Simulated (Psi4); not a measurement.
**HCN (hydrogen cyanide), step by step**

We compute a structure relaxation (singlet HCN, HF/aug-cc-pVDZ), then a single-point energy (doublet CHN+, UHF/aug-cc-pVDZ), then a structure relaxation (doublet CHN+, UHF/aug-cc-pVDZ), then a single-point energy (singlet HCN, HF/aug-cc-pVDZ) of CHN. 

The results are computed with Psi4 1.11.

**Measured values to compare with.**

From NIST CCCBDB, for the gas: adiabatic ionisation energy 13.6 eV; dipole moment 2.98 D.

The results are compared with them further down.

## 1. The structure to begin with

HCN: 3 atoms, total charge 0, spin state singlet. As SMILES, `C#N`. All atoms were displaced at random from a relaxed shape. The run starts from this shape.

Bond lengths: C1–N2 1.119 Å, C1–H3 1.153 Å. Angles: N2–C1–H3 174.9°.

## 2. A geometry optimisation at HF/aug-cc-pVDZ (density fitting) (run 1)

calc.py reads:

```python
import psi4

psi4.set_memory(1600000000)
psi4.set_num_threads(1)
psi4.core.set_output_file('output.dat', False)

molecule = psi4.geometry("""
C      0.021065    -0.001392     0.032011
N      0.273318     1.051204     0.316265
H     -0.335864    -1.054451    -0.272960
""")

psi4.set_options({
    'basis': 'aug-cc-pVDZ',
})

result, w = psi4.optimize("hf", return_wfn=True)
print(f'hf energy: {result:.10f} Eh')
print(molecule.to_string(dtype='xyz', units='Angstrom'))
```

Run with:

```sh
$ python calc.py
```

output.dat:

```text
gradient() will perform analytic gradient computation.

   => Loading Basis Set <=

    Name: AUG-CC-PVDZ
    Role: ORBITAL
    Keyword: BASIS

         ---------------------------------------------------------
                                   SCF
                              RHF Reference
                        1 Threads,   1525 MiB Core
         ---------------------------------------------------------

  ==> Geometry <==

    Molecular point group: cs
    Full point group: Cs

    Geometry (in Angstrom), charge = 0, multiplicity = 1:

       Center              X                  Y                   Z               Mass
    ------------   -----------------  -----------------  -----------------  -----------------
         C           -0.523852715514     0.119606231402     0.000000000000    12.000000000000
         N            0.565370732353    -0.137264421566     0.000000000000    14.003074004430
         H           -1.618034447216     0.483069045693     0.000000000000     1.007825032230

  Running in cs symmetry.

  Rotational constants: A =   2257.46678  B =      1.52271  C =      1.52168 [cm^-1]
  Rotational constants: A = 67677151.50703  B =  45649.71795  C =  45618.94698 [MHz]
  Nuclear repulsion =   24.245829950748394

  Charge       = 0
  Multiplicity = 1
  Electrons    = 14
  Nalpha       = 7
  Nbeta        = 7

  ==> Algorithm <==

  SCF Algorithm Type is DF.
  DIIS enabled.
  MOM disabled.
  Fractional occupation disabled.
  Guess Type is SAD.
  Energy threshold   = 1.00e-08
  Density threshold  = 1.00e-08
  Integral threshold = 1.00e-12

  ==> Primary Basis <==

  Basis Set: AUG-CC-PVDZ
    Blend: AUG-CC-PVDZ
    Number of shells: 23
    Number of basis functions: 55
    Number of Cartesian functions: 59
    Spherical Harmonics?: true
    Max angular momentum: 2

   => Loading Basis Set <=

    Name: (AUG-CC-PVDZ AUX)
    Role: JKFIT
    Keyword: DF_BASIS_SCF

  ==> Integral Setup <==

  DFHelper Memory: AOs need 0.005 GiB; user supplied 1.118 GiB.
  SCF_SUBTYPE=INCORE selected. In-core MEM_DF algorithm will be used.
  Using in-core AOs.

  ==> MemDFJK: Density-Fitted J/K Matrices <==

    J tasked:                   Yes
    K tasked:                   Yes
    wK tasked:                   No
    Memory [MiB]:              1144
    Algorithm:                 Core
    Schwarz Cutoff:           1E-12
    Mask sparsity (%):       0.0000
    Fitting Condition:        1E-10

   => Auxiliary Basis Set <=

  Basis Set: (AUG-CC-PVDZ AUX)
    Blend: AUG-CC-PVDZ-JKFIT
    Number of shells: 68
    Number of basis functions: 204
    Number of Cartesian functions: 237
    Spherical Harmonics?: true
    Max angular momentum: 3

  Minimum eigenvalue in the overlap matrix is 6.4780887813E-04.
  Reciprocal condition number of the overlap matrix is 1.1633826591E-04.
    Using symmetric orthogonalization.

  ==> Pre-Iterations <==

  SCF Guess: Superposition of Atomic Densities via on-the-fly atomic UHF (no occupation information).

   -------------------------
    Irrep   Nso     Nmo
   -------------------------
     A'        39      39
     A"        16      16
   -------------------------
    Total      55      55
   -------------------------

  ==> Iterations <==

                           Total Energy        Delta E     RMS |[F,P]|

   @DF-RHF iter SAD:   -91.93797116791374   -9.19380e+01   0.00000e+00
   @DF-RHF iter   1:   -92.81909884641126   -8.81128e-01   8.49755e-03 ADIIS/DIIS
   @DF-RHF iter   2:   -92.84448033455743   -2.53815e-02   7.07089e-03 ADIIS/DIIS
   @DF-RHF iter   3:   -92.88164179480823   -3.71615e-02   5.19493e-04 ADIIS/DIIS
   @DF-RHF iter   4:   -92.88199569470822   -3.53900e-04   1.72649e-04 ADIIS/DIIS
   @DF-RHF iter   5:   -92.88203103744290   -3.53427e-05   3.32659e-05 DIIS
   @DF-RHF iter   6:   -92.88203323939553   -2.20195e-06   7.03376e-06 DIIS
   @DF-RHF iter   7:   -92.88203330613153   -6.67360e-08   1.48248e-06 DIIS
   @DF-RHF iter   8:   -92.88203330919806   -3.06653e-09   2.59878e-07 DIIS
   @DF-RHF iter   9:   -92.88203330946723   -2.69168e-10   1.14936e-07 DIIS
   @DF-RHF iter  10:   -92.88203330955022   -8.29914e-11   2.74846e-08 DIIS
   @DF-RHF iter  11:   -92.88203330955417   -3.95062e-12   4.22487e-09 DIIS
  Energy and wave function converged.

  ==> Post-Iterations <==

    Orbital Energies [Eh]
    ---------------------

    Doubly Occupied:

       1Ap   -15.598176     2Ap   -11.297881     3Ap    -1.257242
       4Ap    -0.775171     5Ap    -0.577272     1App   -0.506276
       6Ap    -0.506181

    Virtual:

       7Ap     0.028502     8Ap     0.081435     2App    0.084765
       9Ap     0.084839    10Ap     0.156826    11Ap     0.165362
       3App    0.167237    12Ap     0.177841    13Ap     0.250165
[... 12 lines of this table left out ...]
      37Ap     2.959094    38Ap     3.489775    39Ap     3.694558

    Final Occupation by Irrep:
             Ap   App
    DOCC [     6,    1 ]
    NA   [     6,    1 ]
    NB   [     6,    1 ]

  @DF-RHF Final Energy:   -92.88203330955417

   => Energetics <=

    Nuclear Repulsion Energy =             24.2458299507483943
    One-Electron Energy =                -173.2193273527978477
    Two-Electron Energy =                  56.0914640924952721
    Total Energy =                        -92.8820333095541741

Computation Completed

Properties will be evaluated at   0.000000,   0.000000,   0.000000 [a0]

Properties computed using the SCF density matrix

 Multipole Moments:

[... 6 lines left out ...]
 Dipole Y            :         -0.0967819            0.4532612            0.3564793
[... 97 lines left out ...]
	                                 ==> Convergence Check <==
[... 6 lines left out ...]
	   Step    Total Energy     Delta E     Max Force     RMS Force      Max Disp      RMS Disp   ~
[... 98 lines left out ...]
                           Total Energy        Delta E     RMS |[F,P]|
[... 2 lines left out ...]
   @DF-RHF iter   1:   -92.88732972074015    5.97417e-03   8.04306e-04 ADIIS/DIIS
[... 1 line left out ...]
   @DF-RHF iter   3:   -92.88795992524970   -3.01870e-04   7.13683e-05 DIIS
[... 1 line left out ...]
   @DF-RHF iter   5:   -92.88796744568910   -1.02909e-06   7.74804e-06 DIIS
[... 1 line left out ...]
   @DF-RHF iter   7:   -92.88796762413226   -1.56135e-08   4.17780e-07 DIIS
[... 1 line left out ...]
   @DF-RHF iter   9:   -92.88796762471752   -5.30065e-11   4.82480e-08 DIIS
[... 1 line left out ...]
   @DF-RHF iter  11:   -92.88796762473370   -1.53477e-12   3.63931e-09 DIIS
[... 4 lines left out ...]
    Final Occupation by Irrep:
[... 9 lines left out ...]
    Nuclear Repulsion Energy =             24.2994048534618550
[... 1 line left out ...]
    Two-Electron Energy =                  56.0751117381541988
[... 15 lines left out ...]
 Dipole X            :          0.2051195           -1.4406564           -1.2355369
[... 1 line left out ...]
 Dipole Z            :          0.0000000            0.0000000            0.0000000
[... 77 lines left out ...]
	Measures of convergence in internal coordinates in au.
[... 6 lines left out ...]
	  Convergence Criteria     1.00e-06 *    3.00e-04 *             o    1.20e-03 *             o
[... 66 lines left out ...]
   @DF-RHF iter   0:   -92.88537543947821   -9.28854e+01   9.98069e-04
[... 1 line left out ...]
   @DF-RHF iter   2:   -92.88819901144655   -1.58812e-05   1.20738e-04 ADIIS/DIIS
[... 1 line left out ...]
   @DF-RHF iter   4:   -92.88821098469877   -7.75081e-07   5.75838e-06 DIIS
[... 1 line left out ...]
   @DF-RHF iter   6:   -92.88821109500151   -1.14849e-08   5.15887e-07 DIIS
[... 1 line left out ...]
   @DF-RHF iter   8:   -92.88821109576803   -3.31823e-11   3.16247e-08 DIIS
[... 1 line left out ...]
   @DF-RHF iter  10:   -92.88821109577390   -1.12266e-12   3.94818e-09 DIIS
[... 4 lines left out ...]
    Final Occupation by Irrep:
[... 9 lines left out ...]
    Nuclear Repulsion Energy =             24.2447420910158016
[... 1 line left out ...]
    Two-Electron Energy =                  56.0358341442935739
[... 15 lines left out ...]
 Dipole X            :          0.2130021           -1.4580661           -1.2450640
[... 1 line left out ...]
 Dipole Z            :          0.0000000            0.0000000            0.0000000
[... 77 lines left out ...]
	Measures of convergence in internal coordinates in au.
[... 6 lines left out ...]
	  Convergence Criteria     1.00e-06 *    3.00e-04 *             o    1.20e-03 *             o
[... 66 lines left out ...]
   @DF-RHF iter   0:   -92.88943748515472   -9.28894e+01   4.88996e-04
[... 1 line left out ...]
   @DF-RHF iter   2:   -92.88824324763154   -5.88771e-06   3.83542e-05 DIIS
[... 1 line left out ...]
   @DF-RHF iter   4:   -92.88824513459465   -5.02521e-07   3.66390e-06 DIIS
[... 1 line left out ...]
   @DF-RHF iter   6:   -92.88824518075899   -2.41344e-09   1.77706e-07 DIIS
[... 1 line left out ...]
   @DF-RHF iter   8:   -92.88824518084712   -7.67386e-12   1.24292e-08 DIIS
[... 1 line left out ...]
  Energy and wave function converged.
[... 9 lines left out ...]
  @DF-RHF Final Energy:   -92.88824518084769
[... 4 lines left out ...]
    One-Electron Energy =                -173.2046144562426662
[... 1 line left out ...]
    Total Energy =                        -92.8882451808476901
[... 15 lines left out ...]
 Dipole Y            :         -0.0630423            0.4140587            0.3510164
[... 76 lines left out ...]
	                                 ==> Convergence Check <==
[... 6 lines left out ...]
	   Step    Total Energy     Delta E     Max Force     RMS Force      Max Disp      RMS Disp
[... 66 lines left out ...]
                           Total Energy        Delta E     RMS |[F,P]|
[... 1 line left out ...]
   @DF-RHF iter   0:   -92.65308572360489   -9.26531e+01   1.53990e-02
   @DF-RHF iter   1:   -92.87427727418643   -2.21192e-01   3.31078e-03 ADIIS/DIIS
   @DF-RHF iter   2:   -92.88639008296286   -1.21128e-02   1.08828e-03 ADIIS/DIIS
   @DF-RHF iter   3:   -92.88779166101308   -1.40158e-03   4.18873e-04 ADIIS/DIIS
   @DF-RHF iter   4:   -92.88814644343647   -3.54782e-04   2.47011e-04 ADIIS/DIIS
   @DF-RHF iter   5:   -92.88823264708887   -8.62037e-05   7.50752e-05 DIIS
   @DF-RHF iter   6:   -92.88824894547346   -1.62984e-05   8.37650e-06 DIIS
   @DF-RHF iter   7:   -92.88824917412281   -2.28649e-07   2.41801e-06 DIIS
   @DF-RHF iter   8:   -92.88824919888093   -2.47581e-08   1.22376e-06 DIIS
   @DF-RHF iter   9:   -92.88824920769655   -8.81562e-09   4.61162e-07 DIIS
   @DF-RHF iter  10:   -92.88824920906393   -1.36738e-09   8.14441e-08 DIIS
   @DF-RHF iter  11:   -92.88824920909066   -2.67306e-11   1.23203e-08 DIIS
   @DF-RHF iter  12:   -92.88824920909083   -1.70530e-13   2.30036e-09 DIIS
  Energy and wave function converged.

  ==> Post-Iterations <==

    Orbital Energies [Eh]
    ---------------------

    Doubly Occupied:

       1Ap   -15.604837     2Ap   -11.297267     3Ap    -1.250945
       4Ap    -0.810384     5Ap    -0.581048     6Ap    -0.502726
       1App   -0.502726

    Virtual:

       7Ap     0.028967     8Ap     0.082656     9Ap     0.084638
       2App    0.084638    10Ap     0.157137    11Ap     0.163494
       3App    0.163494    12Ap     0.182097    13Ap     0.248593
[... 12 lines of this table left out ...]
      37Ap     2.981564    38Ap     3.453956    39Ap     3.794449

    Final Occupation by Irrep:
             Ap   App
    DOCC [     6,    1 ]
    NA   [     6,    1 ]
    NB   [     6,    1 ]

  @DF-RHF Final Energy:   -92.88824920909083

   => Energetics <=

    Nuclear Repulsion Energy =             24.2616994762549680
    One-Electron Energy =                -173.2000332414806678
    Two-Electron Energy =                  56.0500845561348697
    Total Energy =                        -92.8882492090908443

Computation Completed

Properties will be evaluated at   0.000000,   0.000000,   0.000000 [a0]

Properties computed using the SCF density matrix

 Multipole Moments:

 ------------------------------------------------------------------------------------
     Multipole            Electronic (a.u.)      Nuclear  (a.u.)        Total (a.u.)
 ------------------------------------------------------------------------------------

 L = 1.  Multiply by 2.5417464519 to convert [e a0] to [Debye]
 Dipole X            :         -0.0000529            0.0001189            0.0000660
 Dipole Y            :          0.0000000            0.0000000            0.0000000
 Dipole Z            :          0.2225044           -1.5142892           -1.2917848
 Magnitude           :                                                    1.2917848

 ------------------------------------------------------------------------------------

	total time  =          0 seconds =       0.00 minutes

         ------------------------------------------------------------
                                   SCF GRAD
         ------------------------------------------------------------

  ==> Geometry <==

    Molecular point group: cs
    Full point group: C1

    Geometry (in Angstrom), charge = 0, multiplicity = 1:

       Center              X                  Y                   Z               Mass
    ------------   -----------------  -----------------  -----------------  -----------------
         C           -0.000004916513     0.000000000000    -0.548210511146    12.000000000000
         N           -0.000004916513     0.000000000000     0.585916403953    14.003074004430
         H            0.000126851831     0.000000000000    -1.613479105212     1.007825032230

  Nuclear repulsion =   24.261699476254968

   => Auxiliary Basis Set <=

  Basis Set: (AUG-CC-PVDZ AUX)
    Blend: AUG-CC-PVDZ-JKFIT
    Number of shells: 68
    Number of basis functions: 204
    Number of Cartesian functions: 237
    Spherical Harmonics?: true
    Max angular momentum: 3

  -Total Gradient:
     Atom            X                  Y                   Z
    ------   -----------------  -----------------  -----------------
       1       -0.000009705449     0.000000000000     0.000325563090
       2        0.000004686421     0.000000000000    -0.000078538089
       3        0.000005019028     0.000000000000    -0.000247025000

	total time  =          0 seconds =       0.00 minutes

    			-----------------------------------------

    			 OPTKING 3.0: for geometry optimizations

    			        with contributions from

    			-----------------------------------------

	                            ===> Fragment 1 <==

	 Z (Atomic Numbers)          Masses                          Geom
	       6.000000            12.000000         -0.00000929  0.00000000 -1.03596773
	       7.000000            14.003074         -0.00000929  0.00000000  1.10722154
	       1.000000             1.007825          0.00023972  0.00000000 -3.04903362

	 - Coordinate -           - BOHR/RAD -       - ANG/DEG -
	 R(1,2)           =         2.143189           1.134127
	 R(1,3)           =         2.013066           1.065269
	 L(2,1,3)         =         3.141469         179.992913
	 l(2,1,3)         =         3.141593         180.000000

	        --- Internal Coordinate Step in ANG or DEG, aJ/ANG or AJ/DEG ---
	-------------------------------------------------------------------------------
	           Coordinate      Previous         Force          Change          New
	           ----------      --------        ------          ------        ------
	               R(1,2)       1.13413        0.00065        0.00003       1.13415
	               R(1,3)       1.06527       -0.00204       -0.00037       1.06489
	             L(2,1,3)     179.99291        0.00000        0.00709     180.00001
	             l(2,1,3)     180.00000        0.00000        0.00000     180.00000
	-------------------------------------------------------------------------------

	                                 ==> Convergence Check <==

	Measures of convergence in internal coordinates in au.

	Criteria marked as inactive (o), active & met (*), and active & unmet ( ).

	----------------------------------------------------------------------------------------------
	   Step    Total Energy     Delta E     Max Force     RMS Force      Max Disp      RMS Disp
	----------------------------------------------------------------------------------------------
	  Convergence Criteria     1.00e-06 *    3.00e-04 *             o    1.20e-03 *             o
	----------------------------------------------------------------------------------------------
	     5     -92.88824921   -4.03e-06      2.47e-04 *    1.30e-04 o    7.06e-04 *    3.59e-04 o  ~
	----------------------------------------------------------------------------------------------

Next Geometry in Ang
	Fragment 1 (Ang)

	    C   0.0000404197  -0.0000000000  -0.5483434916
	    N  -0.0000268605   0.0000000000   0.5858086638
	    H   0.0001034596   0.0000000000  -1.6132383846

    Final optimized geometry and variables:
    Molecular point group: cs
    Full point group: C1

    Geometry (in Angstrom), charge = 0, multiplicity = 1:

    C           -0.000004916513     0.000000000000    -0.548210511146
    N           -0.000004916513     0.000000000000     0.585916403953
    H            0.000126851831     0.000000000000    -1.613479105212

[set-up sections that repeat, and orbital energies of the middle runs, are left out above]
```

Standard output:

```text
Some dependencies such as QCElemental have not yet finished migration to pydantic v2. If issues are encountered please downgrade pydantic or upgrade QCElemental as appropriate
Optimizer: Optimization complete!
hf energy: -92.8882492091 Eh
3
0 1 CHN
C                    -0.000004916513     0.000000000000    -0.548210511146
N                    -0.000004916513     0.000000000000     0.585916403953
H                     0.000126851831     0.000000000000    -1.613479105212
```

Run time: 2.9 s. Hardware: 1 thread of Intel Xeon 6975P-C (Granite Rapids), shared host; peak memory 0.23 GiB.

Step by step:

```csv
step,energy from the first frame kept (eV),largest force (eV/Å)
0,0.0000,5.4801
1,-0.1615,0.8580
2,-0.1681,0.1557
3,-0.1690,0.0815
4,-0.1691,0.0167
```

After the run. Bond lengths: C1–N2 1.134 Å, C1–H3 1.065 Å. Angles: N2–C1–H3 180.0°.

## 3. The doublet cation: a single-point energy at UHF/aug-cc-pVDZ (density fitting) (run 2)

chn.dat reads:

```
memory 1600 mb

molecule system {
  1 2
  C      0.242001     0.622105    -0.357470
  N      0.027924     0.379844     0.729601
  H      0.443080     0.849786    -1.378512
  units angstrom
  symmetry c1
}

set {
  basis aug-cc-pVDZ
  reference uhf
}

E, wfn = energy('scf', return_wfn=True)
print_variables()
```

Run with:

```sh
$ psi4 chn.dat chn.out -n 1
```

chn.out, cut to the lines that bear on the results:

```text
[...]
  Running in c1 symmetry.
[...]
  Nuclear repulsion =   24.261706969605513
[...]
  Multiplicity = 2
[...]
  Nalpha       = 7
  Nbeta        = 6
[...]
    Number of basis functions: 55
[...]
   @DF-UHF iter   1:   -92.36744177957277   -4.27786e-01   4.13237e-03 ADIIS/DIIS
[...]
   @DF-UHF iter  13:   -92.43076128196515   -1.45783e-08   1.77893e-07 DIIS
[...]
   @S^2 Observed:                1.041018522E+00
[...]
    Orbital Energies [Eh]
    ---------------------
    Alpha Occupied:
       1A    -16.080977     2A    -11.689882     3A     -1.690220
       4A     -1.181726     5A     -1.084499     6A     -0.949639
       7A     -0.949639
    Alpha Virtual:
       8A     -0.161262     9A     -0.161262    10A     -0.115735
      11A     -0.095861    12A     -0.053497    13A     -0.053497
      14A     -0.026217    15A      0.007375    16A      0.020458
      17A      0.020458    18A      0.057628    19A      0.122616
      20A      0.185969    21A      0.185969    22A      0.201262
      23A      0.201262    24A      0.281431    25A      0.357029
[...]
  @DF-UHF Final Energy:   -92.43076128196515
   => Energetics <=
    Nuclear Repulsion Energy =             24.2617069696055125
    One-Electron Energy =                -167.6178311416534825
    Two-Electron Energy =                  50.9253628900828375
    Total Energy =                        -92.4307612819651325
  UHF NO Occupations:
  HONO-2 :    5  A 1.9259677
  HONO-1 :    6  A 1.9259677
[...]
 Multipole Moments:
 ------------------------------------------------------------------------------------
     Multipole            Electronic (a.u.)      Nuclear  (a.u.)        Total (a.u.)
 ------------------------------------------------------------------------------------
 L = 1.  Multiply by 2.5417464519 to convert [e a0] to [Debye]
 Dipole X            :          0.0000676           -0.0000772           -0.0000097
 Dipole Y            :         -0.0000791            0.0000904            0.0000113
 Dipole Z            :          0.8369352           -1.5142894           -0.6773542
 Magnitude           :                                                    0.6773542
[...]
```

Wall time 1.4 s (1 thread of Intel Xeon 6975P-C (Granite Rapids), shared host); peak memory 0.2 GiB.

[end of part 1 of 2]
